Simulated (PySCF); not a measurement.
# trans-1,2-difluoroethene (C2H2F2): NMR shifts and spin-spin couplings in gas and solvents

Aim: compute the NMR shifts and spin-spin couplings of trans-1,2-difluoroethene (C2H2F2) (`F/C=C/F`), and see what a dielectric continuum does where one was used.

The runs use PySCF 2.14.0, with density-fitted response routines of our own; the level of theory stands in each step. All values are computed, except where a source is named. Atoms are numbered from 0 throughout.

**Measured values to compare with.**

G. Saielli, R. Bini, A. Bagno, Computational 19F NMR. 2. Organic compounds, RSC Adv. 2014, ESI (exp. from Berger-Braun-Kalinowski 1994 and Everett 1995) reports: ¹⁹F shift of F0, F3 against CFCl3 (phase not stated) -186.3 ppm.

How close the calculation comes is told below.

## Step 1: The starting structure

6 atoms, charge 0, multiplicity 1; geometry from: GFN2-xTB. The atoms were then displaced at random by about 0.01 Å, so the start is not that level's minimum.

Bonds of the start (Å): F0–C1 1.37, C1–C2 1.33, C2–F3 1.30, C1–H4 1.08, C2–H5 1.07.

## Step 2: Geometry optimisation at PBE0-D3(BJ)/def2-TZVP

Job settings and geometry (Å):

```
{"job": {"xc": "PBE0", "basis": "def2-TZVP", "d3": "d3bj", "grid": 2, "shake": 0.01, "kind": "geom"}, "charge": 0, "multiplicity": 1}
F      1.642900    -0.723730     0.019090
C      0.625100     0.191040    -0.015360
C     -0.649580    -0.198630    -0.002470
F     -1.585390     0.702630    -0.027630
H      0.967910     1.212520    -0.062360
H     -0.976790    -1.213850     0.044060
```

On the command line:

```console
OMP_NUM_THREADS=1 python probes_run.py task.json out
```

This one command runs all jobs of the session in turn.

Log:

```text
step   0  E = -276.88682267  max force = 0.043099
step   1  E = -276.88609815  max force = 0.014068
step   2  E = -276.88847741  max force = 0.004115
step   3  E = -276.88880106  max force = 0.009085
step   4  E = -276.88880027  max force = 0.008359
step   5  E = -276.88920015  max force = 0.001681
step   6  E = -276.88921231  max force = 0.000181
optimisation converged
```

Run time: 52 s. Hardware: 1 thread of Arm Neoverse N1, shared host; peak memory 0.54 GiB.

Along the way: (the energy doesn't fall at every step)

```
step  energy from step 0 (eV)  largest force component (eV/Å)
   0                   0.0000                          2.2162
   1                   0.0197                          0.7234
   2                  -0.0450                          0.2116
   3                  -0.0538                          0.4672
   4                  -0.0538                          0.4298
   5                  -0.0647                          0.0864
   6                  -0.0650                          0.0093
```

Distances of close pairs at the start and the end, largest changes first:

```
 bond  before (Å)  after (Å)  change (Å)
C2–F3       1.299      1.334      +0.035
F0–C1       1.369      1.335      -0.034
C2–H5       1.068      1.083      +0.015
C1–C2       1.333      1.319      -0.014
C1–H4       1.078      1.082      +0.004
```

The next job starts from the end point, and lists it.

```
                         at the end point                 value
  point group (found at 0.08 Å tolerance)                   C2h
rotational constants (GHz, main isotopes)  58.183, 4.053, 3.789
                        dipole moment (D)                  0.00
```

## Step 3: Nuclear shieldings: PBE0/pcSseg-2

Job settings and geometry (Å):

```
{"job": {"kind": "nmr", "xc": "PBE0", "basis": "pcSseg-2"}, "charge": 0, "multiplicity": 1}
F      1.334917    -1.160254    -0.000824
C      0.663228    -0.007029    -0.023118
C     -0.655566    -0.002173     0.009573
F     -1.327670     1.150262    -0.015290
H      1.285916     0.877178    -0.069930
H     -1.277589    -0.886979     0.055931
```

With the program's defaults for keys left out, this is: GIAO PBE0/pcSseg-2 NMR shielding, non-relativistic, gas phase.

Log:

```text
coarse grid: 5584 points
cycle   1  E = -276.8458471034  dE =  5.108e-01  |g| = 5.299e-01  |ddm| = 1.675e+00
cycle   2  E = -276.8068039946  dE =  3.904e-02  |g| = 7.458e-01  |ddm| = 5.519e-01
cycle   3  E = -276.8858066391  dE = -7.900e-02  |g| = 6.398e-02  |ddm| = 3.434e-01
cycle   4  E = -276.8864589479  dE = -6.523e-04  |g| = 9.712e-03  |ddm| = 2.864e-02
cycle   5  E = -276.8864785737  dE = -1.963e-05  |g| = 3.762e-03  |ddm| = 9.284e-03
cycle   6  E = -276.8864814834  dE = -2.910e-06  |g| = 1.924e-04  |ddm| = 2.594e-03
final grid: 56368 points
cycle   7  E = -276.8857191249  dE = -6.007e-05  |g| = 4.968e-03  |ddm| = 2.607e-02
cycle   8  E = -276.8857162115  dE =  2.913e-06  |g| = 6.746e-03  |ddm| = 5.596e-03
cycle   9  E = -276.8857242417  dE = -8.030e-06  |g| = 8.175e-04  |ddm| = 3.009e-03
cycle  10  E = -276.8857243437  dE = -1.019e-07  |g| = 1.796e-04  |ddm| = 5.941e-04
cycle  11  E = -276.8857243487  dE = -4.999e-09  |g| = 1.812e-05  |ddm| = 9.809e-05
cycle  12  E = -276.8857243487  dE = -3.786e-11  |g| = 4.200e-06  |ddm| = 1.004e-05
converged SCF energy = -276.8857243487

GIAO shielding tensors (ppm)
atom      isotropic    diamagn.    paramagn.     s11        s22        s33       span
  0 F      368.512     466.202     -97.690    299.661    359.457    446.417    146.757
  1 C       28.178     249.780    -221.602    -57.393     57.284     84.644    142.037
  2 C       28.195     249.770    -221.575    -57.436     57.350     84.672    142.108
  3 F      368.507     466.230     -97.723    299.455    359.361    446.704    147.249
  4 H       23.939      29.782      -5.843     21.804     22.988     27.025      5.221
  5 H       23.938      29.774      -5.836     21.803     22.984     27.026      5.223
```

Wall time 15 s (1 thread of Arm Neoverse N1, shared host); peak memory 0.66 GiB.

Shifts follow as δ = σ(reference) − σ, with reference shieldings (ppm) from runs at the same level and on the same kind of geometry: ¹H TMS 31.52, ¹³C TMS 186.0, ¹⁹F CFCl3 174.3. The references are single molecules in the gas phase, so shifts against H2O, NH3, PH3, H3PO4 or CFCl3 are not on the usual liquid scales and can be off by tens of ppm. Atoms listed in one row are averaged.

```
 atoms               environment  σ (ppm)  δ (ppm)  measured
C1, C2                 alkene CH     28.2    157.8         –
H4, H5  hydrogen on an alkene CH    23.94     7.58         –
F0, F3          vinylic fluorine    368.5   -194.2    -186.3
```

Sources of the measured values: G. Saielli, R. Bini, A. Bagno, Computational 19F NMR. 2. Organic compounds, RSC Adv. 2014, ESI (exp. from Berger-Braun-Kalinowski 1994 and Everett 1995), against CFCl3.

Charges from the same density, by scheme (e):

```
 atoms  Mulliken    IAO  Hirshfeld  ESP fit
F0, F3     -0.25  -0.27      -0.09    -0.14
C1, C2      0.19   0.10       0.02    -0.06
```

Mayer bond orders: F0–C1 0.94, C1–C2 1.87, C2–F3 0.94.

## Step 4: NMR shieldings: KT3/pcSseg-2

Same as in step 3 but for these lines:

```diff
@@ -1,2 +1,2 @@
-{"job": {"kind": "nmr", "xc": "PBE0", "basis": "pcSseg-2"}, "charge": 0, "multiplicity": 1}
+{"job": {"kind": "nmr", "xc": "KT3", "basis": "pcSseg-2", "pop": false}, "charge": 0, "multiplicity": 1}
 F      1.334917    -1.160254    -0.000824
```

With the program's defaults for keys left out, this is: GIAO KT3/pcSseg-2 NMR shielding, non-relativistic, gas phase.

Log:

```text
coarse grid: 5584 points
cycle   1  E = -280.6772619751  dE =  5.024e-01  |g| = 7.413e-01  |ddm| = 1.668e+00
cycle   2  E = -280.4658470201  dE =  2.114e-01  |g| = 1.382e+00  |ddm| = 1.336e+00
cycle   3  E = -280.7522999516  dE = -2.865e-01  |g| = 1.366e-01  |ddm| = 9.897e-01
cycle   4  E = -280.7561077087  dE = -3.808e-03  |g| = 3.845e-02  |ddm| = 1.038e-01
cycle   5  E = -280.7564701227  dE = -3.624e-04  |g| = 5.877e-03  |ddm| = 3.593e-02
cycle   6  E = -280.7564749240  dE = -4.801e-06  |g| = 7.706e-04  |ddm| = 2.934e-03
final grid: 56368 points
cycle   7  E = -280.7561606735  dE = -2.323e-04  |g| = 2.576e-02  |ddm| = 9.557e-02
cycle   8  E = -280.7559143472  dE =  2.463e-04  |g| = 4.751e-02  |ddm| = 3.327e-02
cycle   9  E = -280.7562504404  dE = -3.361e-04  |g| = 2.204e-03  |ddm| = 2.280e-02
cycle  10  E = -280.7562514670  dE = -1.027e-06  |g| = 5.920e-04  |ddm| = 1.735e-03
cycle  11  E = -280.7562515130  dE = -4.598e-08  |g| = 3.628e-04  |ddm| = 6.311e-04
cycle  12  E = -280.7562515465  dE = -3.354e-08  |g| = 3.936e-05  |ddm| = 2.663e-04
cycle  13  E = -280.7562515468  dE = -3.088e-10  |g| = 5.215e-06  |ddm| = 2.606e-05
converged SCF energy = -280.7562515468

GIAO shielding tensors (ppm)
atom      isotropic    diamagn.    paramagn.     s11        s22        s33       span
  0 F      354.339     467.768    -113.429    290.921    346.146    425.949    135.027
  1 C       34.612     250.382    -215.770    -36.831     57.743     82.924    119.754
  2 C       34.633     250.368    -215.735    -36.866     57.818     82.947    119.813
  3 F      354.347     467.805    -113.458    290.747    346.054    426.242    135.495
  4 H       24.031      30.064      -6.033     22.048     23.238     26.806      4.758
  5 H       24.030      30.054      -6.023     22.049     23.235     26.807      4.759
```

Run time: 16 s. Hardware: 1 thread of Arm Neoverse N1, shared host; peak memory 0.62 GiB.

Key values: δ C1 148.6, F0 -208.9, H4 7.60 ppm (means over like atoms).

## Step 5: Shielding tensors: wB97X-D/pcSseg-2

Same as in step 4 but for these lines:

```diff
@@ -1,2 +1,2 @@
-{"job": {"kind": "nmr", "xc": "KT3", "basis": "pcSseg-2", "pop": false}, "charge": 0, "multiplicity": 1}
+{"job": {"kind": "nmr", "xc": "wB97X-D", "basis": "pcSseg-2", "pop": false}, "charge": 0, "multiplicity": 1}
 F      1.334917    -1.160254    -0.000824
```

With the program's defaults for keys left out, this is: GIAO wB97X-D/pcSseg-2 NMR shielding, non-relativistic, gas phase.

Log:

```text
coarse grid: 5584 points
cycle   1  E = -277.0270904723  dE =  5.509e-01  |g| = 6.126e-01  |ddm| = 1.662e+00
cycle   2  E = -277.0192566019  dE =  7.834e-03  |g| = 6.998e-01  |ddm| = 4.949e-01
cycle   3  E = -277.0864121391  dE = -6.716e-02  |g| = 5.013e-02  |ddm| = 2.615e-01
cycle   4  E = -277.0867543771  dE = -3.422e-04  |g| = 7.913e-03  |ddm| = 2.409e-02
cycle   5  E = -277.0867718759  dE = -1.750e-05  |g| = 1.894e-03  |ddm| = 9.951e-03
cycle   6  E = -277.0867729092  dE = -1.033e-06  |g| = 5.492e-04  |ddm| = 2.085e-03
final grid: 56368 points
cycle   7  E = -277.0874067211  dE = -1.283e-04  |g| = 1.012e-02  |ddm| = 2.907e-02
cycle   8  E = -277.0874028575  dE =  3.864e-06  |g| = 1.164e-02  |ddm| = 7.691e-03
cycle   9  E = -277.0874203124  dE = -1.745e-05  |g| = 3.919e-04  |ddm| = 3.814e-03
cycle  10  E = -277.0874203535  dE = -4.112e-08  |g| = 1.726e-04  |ddm| = 3.947e-04
cycle  11  E = -277.0874203609  dE = -7.368e-09  |g| = 2.570e-05  |ddm| = 1.405e-04
cycle  12  E = -277.0874203612  dE = -3.861e-10  |g| = 2.810e-06  |ddm| = 4.958e-05
converged SCF energy = -277.0874203612

GIAO shielding tensors (ppm)
atom      isotropic    diamagn.    paramagn.     s11        s22        s33       span
  0 F      372.493     465.795     -93.301    304.965    364.827    447.687    142.722
  1 C       27.545     250.073    -222.528    -60.769     58.411     84.992    145.761
  2 C       27.561     250.061    -222.500    -60.814     58.475     85.021    145.835
  3 F      372.487     465.817     -93.330    304.757    364.729    447.976    143.219
  4 H       24.074      29.700      -5.626     21.988     23.084     27.151      5.163
  5 H       24.073      29.694      -5.621     21.986     23.081     27.151      5.165
```

It took 15 s on 1 thread of Arm Neoverse N1, shared host; peak memory 0.72 GiB.

Key values: δ C1 158.7, F0 -187.5, H4 7.56 ppm (means over like atoms).

## Step 6: NMR shieldings: B97-2/pcSseg-2

Same as in step 5 but for these lines:

```diff
@@ -1,2 +1,2 @@
-{"job": {"kind": "nmr", "xc": "wB97X-D", "basis": "pcSseg-2", "pop": false}, "charge": 0, "multiplicity": 1}
+{"job": {"kind": "nmr", "xc": "B97-2", "basis": "pcSseg-2", "pop": false}, "charge": 0, "multiplicity": 1}
 F      1.334917    -1.160254    -0.000824
```

With the program's defaults for keys left out, this is: GIAO B97-2/pcSseg-2 NMR shielding, non-relativistic, gas phase.

Log:

```text
coarse grid: 5584 points
cycle   1  E = -277.0383758294  dE =  5.056e-01  |g| = 5.789e-01  |ddm| = 1.677e+00
cycle   2  E = -276.9816313810  dE =  5.674e-02  |g| = 8.518e-01  |ddm| = 6.323e-01
cycle   3  E = -277.0854236792  dE = -1.038e-01  |g| = 6.738e-02  |ddm| = 4.041e-01
cycle   4  E = -277.0861946791  dE = -7.710e-04  |g| = 1.275e-02  |ddm| = 3.533e-02
cycle   5  E = -277.0862310300  dE = -3.635e-05  |g| = 3.944e-03  |ddm| = 1.135e-02
cycle   6  E = -277.0862340221  dE = -2.992e-06  |g| = 1.734e-04  |ddm| = 2.642e-03
final grid: 56368 points
cycle   7  E = -277.0814835154  dE = -6.368e-05  |g| = 7.632e-03  |ddm| = 3.310e-02
cycle   8  E = -277.0814756707  dE =  7.845e-06  |g| = 1.060e-02  |ddm| = 7.157e-03
cycle   9  E = -277.0814908802  dE = -1.521e-05  |g| = 7.951e-04  |ddm| = 4.424e-03
cycle  10  E = -277.0814910091  dE = -1.288e-07  |g| = 1.461e-04  |ddm| = 5.447e-04
cycle  11  E = -277.0814910138  dE = -4.752e-09  |g| = 1.337e-05  |ddm| = 9.885e-05
cycle  12  E = -277.0814910138  dE = -1.307e-11  |g| = 6.892e-06  |ddm| = 1.015e-05
converged SCF energy = -277.0814910138

GIAO shielding tensors (ppm)
atom      isotropic    diamagn.    paramagn.     s11        s22        s33       span
  0 F      367.473     466.758     -99.284    301.331    357.774    443.315    141.983
  1 C       30.285     250.224    -219.939    -52.139     57.995     84.999    137.137
  2 C       30.303     250.215    -219.912    -52.180     58.062     85.026    137.206
  3 F      367.472     466.787     -99.315    301.136    357.682    443.596    142.460
  4 H       24.097      29.868      -5.770     22.039     23.130     27.123      5.084
  5 H       24.096      29.860      -5.764     22.038     23.127     27.124      5.086
```

Run time: 12 s. Hardware: 1 thread of Arm Neoverse N1, shared host; peak memory 0.67 GiB.

Key values: δ C1 155.1, F0 -191.5, H4 7.54 ppm (means over like atoms).

## Step 7: NMR shieldings: WP04/pcSseg-2 in chloroform

Same as in step 6 but for these lines:

```diff
@@ -1,2 +1,2 @@
-{"job": {"kind": "nmr", "xc": "B97-2", "basis": "pcSseg-2", "pop": false}, "charge": 0, "multiplicity": 1}
+{"job": {"kind": "nmr", "xc": "WP04", "basis": "pcSseg-2", "pop": false, "solvent": "chloroform"}, "charge": 0, "multiplicity": 1}
 F      1.334917    -1.160254    -0.000824
```

Method: GIAO WP04/pcSseg-2 NMR shielding, non-relativistic, IEF-PCM chloroform.

Log:

```text
coarse grid: 5584 points
cycle   1  E = -282.3128192417  dE =  4.969e-01  |g| = 9.217e-01  |ddm| = 1.661e+00
cycle   2  E = -282.1242663500  dE =  1.886e-01  |g| = 1.458e+00  |ddm| = 9.777e-01
cycle   3  E = -282.4217507289  dE = -2.975e-01  |g| = 1.346e-01  |ddm| = 6.798e-01
cycle   4  E = -282.4252988149  dE = -3.548e-03  |g| = 2.948e-02  |ddm| = 9.066e-02
cycle   5  E = -282.4255033824  dE = -2.046e-04  |g| = 4.750e-03  |ddm| = 2.353e-02
cycle   6  E = -282.4255064049  dE = -3.022e-06  |g| = 5.714e-04  |ddm| = 2.181e-03
final grid: 56368 points
cycle   7  E = -282.4233584277  dE = -9.640e-05  |g| = 6.878e-03  |ddm| = 3.523e-02
cycle   8  E = -282.4233475062  dE =  1.092e-05  |g| = 1.091e-02  |ddm| = 7.683e-03
cycle   9  E = -282.4233668146  dE = -1.931e-05  |g| = 8.676e-04  |ddm| = 4.481e-03
cycle  10  E = -282.4233669320  dE = -1.174e-07  |g| = 2.539e-04  |ddm| = 7.066e-04
cycle  11  E = -282.4233669450  dE = -1.298e-08  |g| = 2.948e-05  |ddm| = 1.682e-04
cycle  12  E = -282.4233669451  dE = -4.479e-11  |g| = 1.884e-05  |ddm| = 2.168e-05
converged SCF energy = -282.4233669451

GIAO shielding tensors (ppm)
atom      isotropic    diamagn.    paramagn.     s11        s22        s33       span
  0 F      364.022     469.889    -105.867    307.861    352.036    432.169    124.308
  1 C       13.940     250.274    -236.335    -69.584     38.352     73.051    142.635
  2 C       13.970     250.260    -236.290    -69.621     38.433     73.098    142.719
  3 F      364.021     469.907    -105.887    307.681    351.913    432.468    124.788
  4 H       24.320      29.461      -5.141     22.360     23.215     27.387      5.027
  5 H       24.320      29.454      -5.134     22.360     23.212     27.387      5.027
```

Run time: 13 s. Hardware: 1 thread of Arm Neoverse N1, shared host; peak memory 0.69 GiB.

In short: δ C1 161.1, F0 -185.1, H4 7.55 ppm (means over like atoms).

## Step 8: Shielding tensors: wB97X-D/pcSseg-2 in chloroform

Job settings and geometry (Å):

```
{"job": {"kind": "nmr", "xc": "wB97X-D", "basis": "pcSseg-2", "pop": false, "solvent": "chloroform"}, "charge": 0, "multiplicity": 1}
F      1.334917    -1.160254    -0.000824
C      0.663228    -0.007029    -0.023118
C     -0.655566    -0.002173     0.009573
F     -1.327670     1.150262    -0.015290
H      1.285916     0.877178    -0.069930
H     -1.277589    -0.886979     0.055931
```

With the program's defaults for keys left out, this is: GIAO wB97X-D/pcSseg-2 NMR shielding, non-relativistic, IEF-PCM chloroform.

Log:

```text
coarse grid: 5584 points
cycle   1  E = -277.0325610803  dE =  5.455e-01  |g| = 6.036e-01  |ddm| = 1.662e+00
cycle   2  E = -277.0274763049  dE =  5.085e-03  |g| = 6.760e-01  |ddm| = 4.615e-01
cycle   3  E = -277.0895997566  dE = -6.212e-02  |g| = 4.915e-02  |ddm| = 2.441e-01
cycle   4  E = -277.0899317080  dE = -3.320e-04  |g| = 8.104e-03  |ddm| = 2.551e-02
cycle   5  E = -277.0899505152  dE = -1.881e-05  |g| = 2.033e-03  |ddm| = 1.069e-02
cycle   6  E = -277.0899517668  dE = -1.252e-06  |g| = 5.438e-04  |ddm| = 2.387e-03
final grid: 56368 points
cycle   7  E = -277.0905145968  dE = -1.277e-04  |g| = 1.014e-02  |ddm| = 2.874e-02
cycle   8  E = -277.0905112177  dE =  3.379e-06  |g| = 1.160e-02  |ddm| = 7.731e-03
cycle   9  E = -277.0905284892  dE = -1.727e-05  |g| = 3.716e-04  |ddm| = 3.700e-03
cycle  10  E = -277.0905285354  dE = -4.619e-08  |g| = 1.592e-04  |ddm| = 4.661e-04
cycle  11  E = -277.0905285424  dE = -6.996e-09  |g| = 3.207e-05  |ddm| = 1.449e-04
cycle  12  E = -277.0905285429  dE = -5.309e-10  |g| = 2.598e-06  |ddm| = 5.998e-05
converged SCF energy = -277.0905285429

GIAO shielding tensors (ppm)
atom      isotropic    diamagn.    paramagn.     s11        s22        s33       span
  0 F      376.837     466.370     -89.533    308.926    370.460    451.125    142.199
  1 C       26.707     250.188    -223.480    -62.091     57.553     84.660    146.751
  2 C       26.723     250.173    -223.450    -62.140     57.615     84.695    146.834
  3 F      376.814     466.391     -89.577    308.694    370.343    451.405    142.712
  4 H       23.838      29.308      -5.469     21.863     22.795     26.856      4.993
  5 H       23.837      29.301      -5.464     21.862     22.792     26.857      4.995
```

Run time: 16 s. Hardware: 1 thread of Arm Neoverse N1, shared host; peak memory 0.73 GiB.

Key values: δ C1 160.4, F0 -189.7, H4 7.78 ppm (means over like atoms).

## Step 9: J couplings: B3LYP/pcJ-2

Job settings and geometry (Å):

```
{"job": {"kind": "j", "xc": "B3LYP", "basis": "pcJ-2", "full": true}, "charge": 0, "multiplicity": 1}
F      1.334917    -1.160254    -0.000824
C      0.663228    -0.007029    -0.023118
C     -0.655566    -0.002173     0.009573
F     -1.327670     1.150262    -0.015290
H      1.285916     0.877178    -0.069930
H     -1.277589    -0.886979     0.055931
```

Level: B3LYP/pcJ-2 indirect spin-spin coupling, non-relativistic, gas phase.

Log:

```text
coarse grid: 5584 points
cycle   1  E = -277.1420142401  dE =  4.939e-01  |g| = 5.694e-01  |ddm| = 1.617e+00
cycle   2  E = -277.0820841925  dE =  5.993e-02  |g| = 8.722e-01  |ddm| = 6.102e-01
cycle   3  E = -277.1861865049  dE = -1.041e-01  |g| = 7.410e-02  |ddm| = 3.810e-01
cycle   4  E = -277.1870671943  dE = -8.807e-04  |g| = 1.619e-02  |ddm| = 3.405e-02
cycle   5  E = -277.1871243482  dE = -5.715e-05  |g| = 4.761e-03  |ddm| = 1.120e-02
cycle   6  E = -277.1871287562  dE = -4.408e-06  |g| = 2.002e-04  |ddm| = 2.531e-03
final grid: 56368 points
cycle   7  E = -277.1852093719  dE = -9.652e-05  |g| = 5.708e-03  |ddm| = 4.063e-02
cycle   8  E = -277.1852031449  dE =  6.227e-06  |g| = 8.478e-03  |ddm| = 4.842e-03
cycle   9  E = -277.1852143596  dE = -1.121e-05  |g| = 7.606e-04  |ddm| = 3.263e-03
cycle  10  E = -277.1852144301  dE = -7.050e-08  |g| = 2.743e-04  |ddm| = 5.059e-04
cycle  11  E = -277.1852144459  dE = -1.581e-08  |g| = 2.549e-05  |ddm| = 1.560e-04
cycle  12  E = -277.1852144460  dE = -7.032e-11  |g| = 1.028e-05  |ddm| = 1.433e-05
converged SCF energy = -277.1852144460

Indirect spin-spin couplings (Hz)
  i      j    bonds     total        FC       PSO       DSO        SD
  0 F    1 C    1   -320.377  -320.743    -1.051     0.621     0.796
  0 F    2 C    2     50.419    43.461    -9.816    -0.206    16.980
  0 F    3 F    3   -167.159   -26.374  -170.225    -1.802    31.243
  0 F    4 H    2     83.621    78.695     9.403    -2.017    -2.460
  0 F    5 H    3      3.579     3.360     0.919    -0.486    -0.214
  1 C    2 C    1    119.194   123.400    -9.787     0.272     5.309
  1 C    3 F    2     50.369    43.432    -9.851    -0.207    16.994
  1 C    4 H    1    207.363   206.429    -0.479     1.041     0.372
  1 C    5 H    2      6.963     8.445    -1.039    -0.458     0.015
  2 C    3 F    1   -320.500  -320.690    -1.167     0.621     0.736
  2 C    4 H    2      6.990     8.471    -1.037    -0.458     0.015
  2 C    5 H    1    207.309   206.373    -0.478     1.042     0.372
  3 F    4 H    3      3.544     3.327     0.919    -0.490    -0.212
  3 F    5 H    2     83.642    78.719     9.397    -2.019    -2.455
  4 H    5 H    3     10.698    10.793     3.001    -3.424     0.329
```

Run time: 32 s. Hardware: 1 thread of Arm Neoverse N1, shared host; peak memory 0.83 GiB.

Couplings of 1 Hz or more, nine at most for each number of bonds, with means over like pairs (isotopes 13C, 19F, 1H):

```
 pair  bonds  J (Hz)  Fermi contact (Hz)  dihedral (°)  measured size
F0–C1      1  -320.4              -320.7             –              –
C1–H4      1   207.3               206.4             –              –
C1–C2      1   119.2               123.4             –              –
F0–H4      2    83.6                78.7             –              –
F0–C2      2    50.4                43.4             –              –
C1–H5      2     7.0                 8.5             –              –
F0–F3      3  -167.2               -26.4          -180          132.7
H4–H5      3    10.7                10.8           180              –
F0–H5      3     3.6                 3.3             0              –
```

Measured values: Jessen and Sauer, arXiv:2312.00705.

Shifts (PBE0/pcSseg-2, unscaled) and these couplings together give the proton spectrum at 400 MHz below.

¹H NMR δ 7.58 (m, 2H).

[end of part 1 of 2]
